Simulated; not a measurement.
**BeTe, first-principles data**

BeTe:
```
BeTe
1.0
    0.00000     2.83199     2.83199
    2.83199     0.00000     2.83199
    2.83199     2.83199     0.00000
Be Te
1 1
Direct
  0.00000   0.00000   0.00000
  0.25000   0.25000   0.25000
```

Space group F-43m (No. 216), zinc blende; conventional cell a = b = c = 5.664 Å, α = β = γ = 90.00°.

Method: plane-wave PAW PBE. Structure relaxed to zero pressure with the same functional. Other levels are named where they apply.

### Cell and energy

Volume per atom: 22.71 Å³
Density: 4.99 g/cm³
Formation energy from the elements (no fitted shifts): -0.36 eV/atom

### Electronic structure

Band gap: 2.03 eV (indirect)
Valence-band maximum: at Γ
Conduction-band minimum: at X (3 equivalent valleys)
Smallest direct gap on the standard path: 3.64 eV
Electron effective mass: 0.26, 0.26, 1.9 mₑ (principal values)
Electron effective mass with spin–orbit coupling: 0.26, 0.26, 1.9 mₑ (principal values)
Hole effective mass, band 1 of 3 at the edge: 0.35 along [100], 2.6 along [110], 0.84 along [111] (mₑ)
Hole effective mass, band 2 of 3 at the edge: 0.35 along [100], 0.35 along [110], 0.84 along [111] (mₑ)
Hole effective mass, band 3 of 3 at the edge: 0.20 along [100], 0.13 along [110], 0.12 along [111] (mₑ)
Hole effective mass with spin–orbit coupling, band 1 of 2 at the edge: 0.32 along [100], 0.62 along [110], 0.77 along [111] (mₑ)
Hole effective mass with spin–orbit coupling, band 2 of 2 at the edge: 0.21 along [100], 0.16 along [110], 0.15 along [111] (mₑ)
Gap with spin–orbit coupling: 1.74 eV

### Mechanics

Bulk modulus (Birch–Murnaghan fit): 56.4 GPa
Pressure derivative B′: 4.0

Measured values beside these (the calculation is for a static lattice, so differences also hold thermal and zero-point effects unless the basis says static lattice):

```tsv
quantity	measured	PBE	basis and source
gap (eV)	2.80	2.03 (1.74 with spin–orbit coupling)	temperature not stated; as given in arXiv:1807.05623
a (Å)	5.626	5.664	temperature not stated; as given in Fabio Bernardini, Maria Peressi, Vincenzo Fiorentini, Physical review. B, Condensed matter (2000), arXiv:cond-mat/0007180
B₀ (GPa)	67.0	56.4	room temperature; as given in arXiv:2303.01780
```

Symmetry was held in the PBE relaxation. The references are the lowest solids computed at this level, not always the standard phases. Scalar-relativistic: spin–orbit coupling is off unless named, which matters more the heavier the elements.

Potentials: the earlier of the program's two PAW sets.
